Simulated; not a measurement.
# NH3 (triplet): B2PLYP, RPA-PBE over a scan of the distance H1–H2 along a hydrogen transfer, 6-31G

Aim: run NH3 (triplet) with these functionals over a scan of the distance H1–H2 along a hydrogen transfer, and hold them against the top wave-function level at the same points.

Method: 6-31G, all electrons in the functionals, frozen cores in the correlation of double hybrids and RPA; program: unnamed code, Gaussian basis.

Plan: B2PLYP, RPA-PBE, at 0.693 Å; 0.745 Å; 0.820 Å; 0.895 Å; 0.970 Å; 1.046 Å; 1.121 Å; 1.196 Å; 1.271 Å.

6 further runs of the same task are left out: 6 that didn't finish.

### Step 1. The geometry

The geometry derives from fragments relaxed apart (PBE0/def2-TZVP) and kept rigid, so it is no stationary point. A hydrogen atom is moved between rigid fragments.

4 atoms, charge 0, spin multiplicity 3.

Atoms are counted from 1 here; the program's logs count them from 0.

Bond lengths: H1–H2 0.745 Å, N3–H4 1.040 Å.

No dispersion term is added.

The geometry shown and the zero of energy belong to the point 0.745 Å. The yardstick, FCI, and other wave-function levels (R restricted, U unrestricted, valence and pair active spaces) come from earlier runs.

### Step 2. B2PLYP, 0.693 Å

in.yaml

```yaml
crystal:
  periodic: [false, false, false]
  atoms:
    - {symbol: H, position_ang: [-2.094390, 0.059434, 0.000000]}
    - {symbol: H, position_ang: [-1.401390, 0.059434, 0.000000]}
    - {symbol: N, position_ang: [0.216610, 0.059434, 0.000000]}
    - {symbol: H, position_ang: [0.485692, -0.944792, 0.000000]}
basis:
  gaussian: {orbitals: 6-31G}
magnetization: {spin_polarized: true, initial_magnetization: 2}
hamiltonian: {xc: {name: B2PLYP}}
correlation: {electrons: outside_noble_gas}
```

Run with:

```
$ dft run in.yaml --threads 1 --pin off --events-out ev --progress --plain --max-ram 2393MiB
```

Log:

```text
Functional definition: B2PLYP
  name "B2PLYP"
  cite "Grimme, J. Chem. Phys. 124, 034108 (2006) doi:10.1063/1.2148954"
  cite "Becke, Phys. Rev. A 38, 3098 (1988) doi:10.1103/PhysRevA.38.3098"
  cite "Lee, Yang & Parr, Phys. Rev. B 37, 785 (1988) doi:10.1103/PhysRevB.37.785"
  parameter a = 0.53
  parameter c = 0.27
  exchange = (1 - a)*b88_x + a*exact_x
  correlation = (1 - c)*lyp_c + c*(mp2_os + mp2_ss)
228 factors; integrals over basis functions are off by at most 1.3e-3 eV
mean field evaluation 1: about -1530.3357 eV, gradient 8.5e0 eV
mean field evaluation 2: about -1530.3313 eV, gradient 8.5e0 eV
mean field evaluation 4: about -1530.7889 eV, gradient 7.9e-1 eV
mean field evaluation 8: about -1530.7966 eV, gradient 1.5e-2 eV
mean field evaluation 16: about -1530.7966 eV, gradient 9.8e-6 eV
mean field -1530.79660417 eV, -56.2557375919 hartree, gradient 9.8e-6 eV, S^2 2.008830; 0 other end points of the search recorded, 0 dependent functions left out
1 core orbitals not correlated: weight in the atoms' cores, before any rotation towards them, 1.000 or more for the frozen orbitals, at most 0.000 for the correlated occupied ones
reference -1530.79668724 eV, -56.2557406447 hartree; 5, 3 occupied and 9, 11 virtual orbitals, 228 factors
second order -2.57158023 eV of doubles, -0.00000000 eV of singles
Total energy: -1531.49101390 eV, -56.2812566789 hartree
```

It took 0.45 s on 1 thread of Intel Xeon Platinum 8259CL at 2.50GHz, shared host.

From the report: ⟨S²⟩ of the determinant 2.009 (pure triplet: 2.00).

### Step 3. B2PLYP, 0.745 Å

in.yaml

```yaml
crystal:
  periodic: [false, false, false]
  atoms:
    - {symbol: H, position_ang: [-2.097468, 0.059434, 0.000000]}
    - {symbol: H, position_ang: [-1.352468, 0.059434, 0.000000]}
    - {symbol: N, position_ang: [0.213532, 0.059434, 0.000000]}
    - {symbol: H, position_ang: [0.482614, -0.944792, 0.000000]}
basis:
  gaussian: {orbitals: 6-31G}
magnetization: {spin_polarized: true, initial_magnetization: 2}
hamiltonian: {xc: {name: B2PLYP}}
correlation: {electrons: outside_noble_gas}
```

Same command.

Log (excerpt; [...] marks lines left out):

```text
Functional definition: B2PLYP
  name "B2PLYP"
  cite "Grimme, J. Chem. Phys. 124, 034108 (2006) doi:10.1063/1.2148954"
  cite "Becke, Phys. Rev. A 38, 3098 (1988) doi:10.1103/PhysRevA.38.3098"
  cite "Lee, Yang & Parr, Phys. Rev. B 37, 785 (1988) doi:10.1103/PhysRevB.37.785"
[...]
228 factors; integrals over basis functions are off by at most 1.2e-3 eV
[...]
mean field -1530.80900199 eV, -56.2561932035 hartree, gradient 1.6e-6 eV, S^2 2.010347; 0 other end points of the search recorded, 0 dependent functions left out
1 core orbitals not correlated: weight in the atoms' cores, before any rotation towards them, 1.000 or more for the frozen orbitals, at most 0.000 for the correlated occupied ones
reference -1530.80908598 eV, -56.2561962900 hartree; 5, 3 occupied and 9, 11 virtual orbitals, 228 factors
second order -2.62779102 eV of doubles, -0.00000000 eV of singles
Total energy: -1531.51858955 eV, -56.2822700655 hartree
```

It took 0.81 s on 1 thread of Intel Xeon Platinum 8259CL at 2.50GHz, shared host.

From the report: ⟨S²⟩ of the determinant 2.010 (pure triplet: 2.00).

### Step 4. B2PLYP, 0.820 Å

in.yaml

```yaml
crystal:
  periodic: [false, false, false]
  atoms:
    - {symbol: H, position_ang: [-2.101907, 0.059434, 0.000000]}
    - {symbol: H, position_ang: [-1.281907, 0.059434, 0.000000]}
    - {symbol: N, position_ang: [0.209093, 0.059434, 0.000000]}
    - {symbol: H, position_ang: [0.478175, -0.944792, 0.000000]}
basis:
  gaussian: {orbitals: 6-31G}
magnetization: {spin_polarized: true, initial_magnetization: 2}
hamiltonian: {xc: {name: B2PLYP}}
correlation: {electrons: outside_noble_gas}
```

The command is unchanged.

Log (excerpt; [...] marks lines left out):

```text
Functional definition: B2PLYP
  name "B2PLYP"
  cite "Grimme, J. Chem. Phys. 124, 034108 (2006) doi:10.1063/1.2148954"
  cite "Becke, Phys. Rev. A 38, 3098 (1988) doi:10.1103/PhysRevA.38.3098"
  cite "Lee, Yang & Parr, Phys. Rev. B 37, 785 (1988) doi:10.1103/PhysRevB.37.785"
[...]
228 factors; integrals over basis functions are off by at most 1.0e-3 eV
[...]
mean field -1530.68673904 eV, -56.2517001228 hartree, gradient 2.2e-6 eV, S^2 2.014282; 0 other end points of the search recorded, 0 dependent functions left out
1 core orbitals not correlated: weight in the atoms' cores, before any rotation towards them, 1.000 or more for the frozen orbitals, at most 0.000 for the correlated occupied ones
reference -1530.68682469 eV, -56.2517032705 hartree; 5, 3 occupied and 9, 11 virtual orbitals, 228 factors
second order -2.72280634 eV of doubles, -0.00000000 eV of singles
Total energy: -1531.42198240 eV, -56.2787198180 hartree
```

It took 0.54 s on 1 thread of Intel Xeon Platinum 8259CL at 2.50GHz, shared host.

From the report: ⟨S²⟩ of the determinant 2.014 (pure triplet: 2.00).

From 0.745 Å: +9.3 kJ/mol.

### Step 5. B2PLYP, 0.895 Å

in.yaml

```yaml
crystal:
  periodic: [false, false, false]
  atoms:
    - {symbol: H, position_ang: [-2.106345, 0.059434, 0.000000]}
    - {symbol: H, position_ang: [-1.211345, 0.059434, 0.000000]}
    - {symbol: N, position_ang: [0.204655, 0.059434, 0.000000]}
    - {symbol: H, position_ang: [0.473736, -0.944792, 0.000000]}
basis:
  gaussian: {orbitals: 6-31G}
magnetization: {spin_polarized: true, initial_magnetization: 2}
hamiltonian: {xc: {name: B2PLYP}}
correlation: {electrons: outside_noble_gas}
```

Launched as before.

Log (excerpt; [...] marks lines left out):

```text
Functional definition: B2PLYP
  name "B2PLYP"
  cite "Grimme, J. Chem. Phys. 124, 034108 (2006) doi:10.1063/1.2148954"
  cite "Becke, Phys. Rev. A 38, 3098 (1988) doi:10.1103/PhysRevA.38.3098"
  cite "Lee, Yang & Parr, Phys. Rev. B 37, 785 (1988) doi:10.1103/PhysRevB.37.785"
[...]
228 factors; integrals over basis functions are off by at most 8.3e-4 eV
[...]
mean field -1530.49149917 eV, -56.2445251900 hartree, gradient 3.1e-6 eV, S^2 2.020920; 0 other end points of the search recorded, 0 dependent functions left out
1 core orbitals not correlated: weight in the atoms' cores, before any rotation towards them, 1.000 or more for the frozen orbitals, at most 0.000 for the correlated occupied ones
reference -1530.49158699 eV, -56.2445284173 hartree; 5, 3 occupied and 9, 11 virtual orbitals, 228 factors
second order -2.83410402 eV of doubles, -0.00000000 eV of singles
Total energy: -1531.25679507 eV, -56.2726492958 hartree
```

Wall time 0.66 s (1 thread of Intel Xeon Platinum 8259CL at 2.50GHz, shared host).

From the report: ⟨S²⟩ of the determinant 2.021 (pure triplet: 2.00).

From 0.745 Å: +25.3 kJ/mol.

### Step 6. B2PLYP, 0.970 Å

in.yaml

```yaml
crystal:
  periodic: [false, false, false]
  atoms:
    - {symbol: H, position_ang: [-2.110784, 0.059434, 0.000000]}
    - {symbol: H, position_ang: [-1.140784, 0.059434, 0.000000]}
    - {symbol: N, position_ang: [0.200216, 0.059434, 0.000000]}
    - {symbol: H, position_ang: [0.469298, -0.944792, 0.000000]}
basis:
  gaussian: {orbitals: 6-31G}
magnetization: {spin_polarized: true, initial_magnetization: 2}
hamiltonian: {xc: {name: B2PLYP}}
correlation: {electrons: outside_noble_gas}
```

Same command.

Log (excerpt; [...] marks lines left out):

```text
Functional definition: B2PLYP
  name "B2PLYP"
  cite "Grimme, J. Chem. Phys. 124, 034108 (2006) doi:10.1063/1.2148954"
  cite "Becke, Phys. Rev. A 38, 3098 (1988) doi:10.1103/PhysRevA.38.3098"
  cite "Lee, Yang & Parr, Phys. Rev. B 37, 785 (1988) doi:10.1103/PhysRevB.37.785"
[...]
228 factors; integrals over basis functions are off by at most 7.0e-4 eV
[...]
mean field -1530.30658687 eV, -56.2377297885 hartree, gradient 1.6e-6 eV, S^2 2.028777; 0 other end points of the search recorded, 0 dependent functions left out
1 core orbitals not correlated: weight in the atoms' cores, before any rotation towards them, 1.000 or more for the frozen orbitals, at most 0.000 for the correlated occupied ones
reference -1530.30667724 eV, -56.2377331093 hartree; 5, 3 occupied and 9, 11 virtual orbitals, 228 factors
second order -2.95354611 eV of doubles, -0.00000000 eV of singles
Total energy: -1531.10413469 eV, -56.2670391301 hartree
```

It took 0.48 s on 1 thread of Intel Xeon Platinum 8259CL at 2.50GHz, shared host.

From the report: ⟨S²⟩ of the determinant 2.029 (pure triplet: 2.00).

From 0.745 Å: +40.0 kJ/mol.

### Step 7. B2PLYP, 1.046 Å

in.yaml

```yaml
crystal:
  periodic: [false, false, false]
  atoms:
    - {symbol: H, position_ang: [-2.115282, 0.059434, 0.000000]}
    - {symbol: H, position_ang: [-1.069282, 0.059434, 0.000000]}
    - {symbol: N, position_ang: [0.195718, 0.059434, 0.000000]}
    - {symbol: H, position_ang: [0.464799, -0.944792, 0.000000]}
basis:
  gaussian: {orbitals: 6-31G}
magnetization: {spin_polarized: true, initial_magnetization: 2}
hamiltonian: {xc: {name: B2PLYP}}
correlation: {electrons: outside_noble_gas}
```

The command is unchanged.

Log (excerpt; [...] marks lines left out):

```text
Functional definition: B2PLYP
  name "B2PLYP"
  cite "Grimme, J. Chem. Phys. 124, 034108 (2006) doi:10.1063/1.2148954"
  cite "Becke, Phys. Rev. A 38, 3098 (1988) doi:10.1103/PhysRevA.38.3098"
  cite "Lee, Yang & Parr, Phys. Rev. B 37, 785 (1988) doi:10.1103/PhysRevB.37.785"
[...]
228 factors; integrals over basis functions are off by at most 6.1e-4 eV
[...]
mean field -1530.19181793 eV, -56.2335121075 hartree, gradient 3.4e-6 eV, S^2 2.032534; 0 other end points of the search recorded, 0 dependent functions left out
1 core orbitals not correlated: weight in the atoms' cores, before any rotation towards them, 1.000 or more for the frozen orbitals, at most 0.000 for the correlated occupied ones
reference -1530.19191084 eV, -56.2335155219 hartree; 5, 3 occupied and 9, 11 virtual orbitals, 228 factors
second order -3.05968475 eV of doubles, -0.00000000 eV of singles
Total energy: -1531.01802572 eV, -56.2638746839 hartree
```

Run time: 0.45 s. Hardware: 1 thread of Intel Xeon Platinum 8259CL at 2.50GHz, shared host.

From the report: ⟨S²⟩ of the determinant 2.033 (pure triplet: 2.00).

From 0.745 Å: +48.3 kJ/mol.

### Step 8. B2PLYP, 1.121 Å

in.yaml

```yaml
crystal:
  periodic: [false, false, false]
  atoms:
    - {symbol: H, position_ang: [-2.119721, 0.059434, 0.000000]}
    - {symbol: H, position_ang: [-0.998721, 0.059434, 0.000000]}
    - {symbol: N, position_ang: [0.191279, 0.059434, 0.000000]}
    - {symbol: H, position_ang: [0.460361, -0.944792, 0.000000]}
basis:
  gaussian: {orbitals: 6-31G}
magnetization: {spin_polarized: true, initial_magnetization: 2}
hamiltonian: {xc: {name: B2PLYP}}
correlation: {electrons: outside_noble_gas}
```

The command is unchanged.

Log (excerpt; [...] marks lines left out):

```text
Functional definition: B2PLYP
  name "B2PLYP"
  cite "Grimme, J. Chem. Phys. 124, 034108 (2006) doi:10.1063/1.2148954"
  cite "Becke, Phys. Rev. A 38, 3098 (1988) doi:10.1103/PhysRevA.38.3098"
  cite "Lee, Yang & Parr, Phys. Rev. B 37, 785 (1988) doi:10.1103/PhysRevB.37.785"
[...]
228 factors; integrals over basis functions are off by at most 5.4e-4 eV
[...]
mean field -1530.17133082 eV, -56.2327592204 hartree, gradient 6.7e-6 eV, S^2 2.028163; 0 other end points of the search recorded, 0 dependent functions left out
1 core orbitals not correlated: weight in the atoms' cores, before any rotation towards them, 1.000 or more for the frozen orbitals, at most 0.000 for the correlated occupied ones
reference -1530.17142577 eV, -56.2327627095 hartree; 5, 3 occupied and 9, 11 virtual orbitals, 228 factors
second order -3.11415108 eV of doubles, -0.00000000 eV of singles
Total energy: -1531.01224656 eV, -56.2636623037 hartree
```

Wall time 0.45 s (1 thread of Intel Xeon Platinum 8259CL at 2.50GHz, shared host).

From the report: ⟨S²⟩ of the determinant 2.028 (pure triplet: 2.00).

From 0.745 Å: +48.9 kJ/mol.

### Step 9. B2PLYP, 1.196 Å

in.yaml

```yaml
crystal:
  periodic: [false, false, false]
  atoms:
    - {symbol: H, position_ang: [-2.124160, 0.059434, 0.000000]}
    - {symbol: H, position_ang: [-0.928160, 0.059434, 0.000000]}
    - {symbol: N, position_ang: [0.186840, 0.059434, 0.000000]}
    - {symbol: H, position_ang: [0.455922, -0.944792, 0.000000]}
basis:
  gaussian: {orbitals: 6-31G}
magnetization: {spin_polarized: true, initial_magnetization: 2}
hamiltonian: {xc: {name: B2PLYP}}
correlation: {electrons: outside_noble_gas}
```

Launched as before.

Log (excerpt; [...] marks lines left out):

```text
Functional definition: B2PLYP
  name "B2PLYP"
  cite "Grimme, J. Chem. Phys. 124, 034108 (2006) doi:10.1063/1.2148954"
  cite "Becke, Phys. Rev. A 38, 3098 (1988) doi:10.1103/PhysRevA.38.3098"
  cite "Lee, Yang & Parr, Phys. Rev. B 37, 785 (1988) doi:10.1103/PhysRevB.37.785"
[...]
228 factors; integrals over basis functions are off by at most 4.5e-4 eV
[...]
mean field -1530.20823256 eV, -56.2341153342 hartree, gradient 6.3e-6 eV, S^2 2.019475; 0 other end points of the search recorded, 0 dependent functions left out
1 core orbitals not correlated: weight in the atoms' cores, before any rotation towards them, 1.000 or more for the frozen orbitals, at most 0.000 for the correlated occupied ones
reference -1530.20832891 eV, -56.2341188748 hartree; 5, 3 occupied and 9, 11 virtual orbitals, 228 factors
second order -3.09670681 eV of doubles, -0.00000000 eV of singles
Total energy: -1531.04443974 eV, -56.2648453814 hartree
```

Run time: 0.48 s. Hardware: 1 thread of Intel Xeon Platinum 8259CL at 2.50GHz, shared host.

From the report: ⟨S²⟩ of the determinant 2.019 (pure triplet: 2.00).

From 0.745 Å: +45.7 kJ/mol.

### Step 10. B2PLYP, 1.271 Å

in.yaml

```yaml
crystal:
  periodic: [false, false, false]
  atoms:
    - {symbol: H, position_ang: [-2.128599, 0.059434, 0.000000]}
    - {symbol: H, position_ang: [-0.857599, 0.059434, 0.000000]}
    - {symbol: N, position_ang: [0.182401, 0.059434, 0.000000]}
    - {symbol: H, position_ang: [0.451483, -0.944792, 0.000000]}
basis:
  gaussian: {orbitals: 6-31G}
magnetization: {spin_polarized: true, initial_magnetization: 2}
hamiltonian: {xc: {name: B2PLYP}}
correlation: {electrons: outside_noble_gas}
```

The command is unchanged.

Log (excerpt; [...] marks lines left out):

```text
Functional definition: B2PLYP
  name "B2PLYP"
  cite "Grimme, J. Chem. Phys. 124, 034108 (2006) doi:10.1063/1.2148954"
  cite "Becke, Phys. Rev. A 38, 3098 (1988) doi:10.1103/PhysRevA.38.3098"
  cite "Lee, Yang & Parr, Phys. Rev. B 37, 785 (1988) doi:10.1103/PhysRevB.37.785"
[...]
228 factors; integrals over basis functions are off by at most 3.5e-4 eV
[...]
mean field -1530.21667659 eV, -56.2344256465 hartree, gradient 3.3e-6 eV, S^2 2.012087; 0 other end points of the search recorded, 0 dependent functions left out
1 core orbitals not correlated: weight in the atoms' cores, before any rotation towards them, 1.000 or more for the frozen orbitals, at most 0.000 for the correlated occupied ones
reference -1530.21677386 eV, -56.2344292212 hartree; 5, 3 occupied and 9, 11 virtual orbitals, 228 factors
second order -3.02194944 eV of doubles, -0.00000000 eV of singles
Total energy: -1531.03270021 eV, -56.2644139614 hartree
```

It took 0.45 s on 1 thread of Intel Xeon Platinum 8259CL at 2.50GHz, shared host.

From the report: ⟨S²⟩ of the determinant 2.012 (pure triplet: 2.00).

From 0.745 Å: +46.9 kJ/mol.

### Step 11. RPA-PBE, 0.693 Å

in.yaml

```yaml
crystal:
  periodic: [false, false, false]
  atoms:
    - {symbol: H, position_ang: [-2.094390, 0.059434, 0.000000]}
    - {symbol: H, position_ang: [-1.401390, 0.059434, 0.000000]}
    - {symbol: N, position_ang: [0.216610, 0.059434, 0.000000]}
    - {symbol: H, position_ang: [0.485692, -0.944792, 0.000000]}
basis:
  gaussian: {orbitals: 6-31G}
magnetization: {spin_polarized: true, initial_magnetization: 2}
hamiltonian: {xc: {name: PBE}}
correlation: {method: rpa, electrons: outside_noble_gas}
```

The command is unchanged.

Log (excerpt; [...] marks lines left out):

```text
Functional definition: PBE
  name "PBE"
  cite "Perdew, Burke & Ernzerhof, Phys. Rev. Lett. 77, 3865 (1996) doi:10.1103/PhysRevLett.77.3865"
  parent pbe
[...]
228 factors; integrals over basis functions are off by at most 1.3e-3 eV
[...]
mean field -1531.58550683 eV, -56.2847292300 hartree, gradient 1.3e-6 eV, S^2 2.004152; 0 other end points of the search recorded, 0 dependent functions left out
1 core orbitals not correlated: weight in the atoms' cores, before any rotation towards them, 1.000 or more for the frozen orbitals, at most 0.000 for the correlated occupied ones
reference -1524.75228165 eV, -56.0336128362 hartree; 5, 3 occupied and 9, 11 virtual orbitals, 228 factors
Total energy: -1529.33315576 eV, -56.2019568548 hartree
```

It took 0.45 s on 1 thread of Intel Xeon Platinum 8259CL at 2.50GHz, shared host.

From the report: ⟨S²⟩ of the determinant 2.004 (pure triplet: 2.00).

### Step 12. RPA-PBE, 0.745 Å

in.yaml

```yaml
crystal:
  periodic: [false, false, false]
  atoms:
    - {symbol: H, position_ang: [-2.097468, 0.059434, 0.000000]}
    - {symbol: H, position_ang: [-1.352468, 0.059434, 0.000000]}
    - {symbol: N, position_ang: [0.213532, 0.059434, 0.000000]}
    - {symbol: H, position_ang: [0.482614, -0.944792, 0.000000]}
basis:
  gaussian: {orbitals: 6-31G}
magnetization: {spin_polarized: true, initial_magnetization: 2}
hamiltonian: {xc: {name: PBE}}
correlation: {method: rpa, electrons: outside_noble_gas}
```

Same command.

Log (excerpt; [...] marks lines left out):

```text
Functional definition: PBE
  name "PBE"
  cite "Perdew, Burke & Ernzerhof, Phys. Rev. Lett. 77, 3865 (1996) doi:10.1103/PhysRevLett.77.3865"
  parent pbe
[...]
228 factors; integrals over basis functions are off by at most 1.2e-3 eV
[...]
mean field -1531.67244131 eV, -56.2879240132 hartree, gradient 1.5e-6 eV, S^2 2.004587; 0 other end points of the search recorded, 0 dependent functions left out
1 core orbitals not correlated: weight in the atoms' cores, before any rotation towards them, 1.000 or more for the frozen orbitals, at most 0.000 for the correlated occupied ones
reference -1524.68303181 eV, -56.0310679518 hartree; 5, 3 occupied and 9, 11 virtual orbitals, 228 factors
Total energy: -1529.34885333 eV, -56.2025337298 hartree
```

Run time: 0.72 s. Hardware: 1 thread of Intel Xeon Platinum 8259CL at 2.50GHz, shared host.

From the report: ⟨S²⟩ of the determinant 2.005 (pure triplet: 2.00).

### Step 13. RPA-PBE, 0.820 Å

in.yaml

```yaml
crystal:
  periodic: [false, false, false]
  atoms:
    - {symbol: H, position_ang: [-2.101907, 0.059434, 0.000000]}
    - {symbol: H, position_ang: [-1.281907, 0.059434, 0.000000]}
    - {symbol: N, position_ang: [0.209093, 0.059434, 0.000000]}
    - {symbol: H, position_ang: [0.478175, -0.944792, 0.000000]}
basis:
  gaussian: {orbitals: 6-31G}
magnetization: {spin_polarized: true, initial_magnetization: 2}
hamiltonian: {xc: {name: PBE}}
correlation: {method: rpa, electrons: outside_noble_gas}
```

Launched as before.

Log (excerpt; [...] marks lines left out):

```text
Functional definition: PBE
  name "PBE"
  cite "Perdew, Burke & Ernzerhof, Phys. Rev. Lett. 77, 3865 (1996) doi:10.1103/PhysRevLett.77.3865"
  parent pbe
[...]
228 factors; integrals over basis functions are off by at most 1.0e-3 eV
[...]
mean field -1531.66606382 eV, -56.2876896449 hartree, gradient 4.4e-6 eV, S^2 2.005555; 0 other end points of the search recorded, 0 dependent functions left out
1 core orbitals not correlated: weight in the atoms' cores, before any rotation towards them, 1.000 or more for the frozen orbitals, at most 0.000 for the correlated occupied ones
reference -1524.43852612 eV, -56.0220825332 hartree; 5, 3 occupied and 9, 11 virtual orbitals, 228 factors
Total energy: -1529.23833623 eV, -56.1984723016 hartree
```

Run time: 0.42 s. Hardware: 1 thread of Intel Xeon Platinum 8259CL at 2.50GHz, shared host.

From the report: ⟨S²⟩ of the determinant 2.006 (pure triplet: 2.00).

From 0.745 Å: +10.7 kJ/mol.

(Part 1 of 2 ends here.)
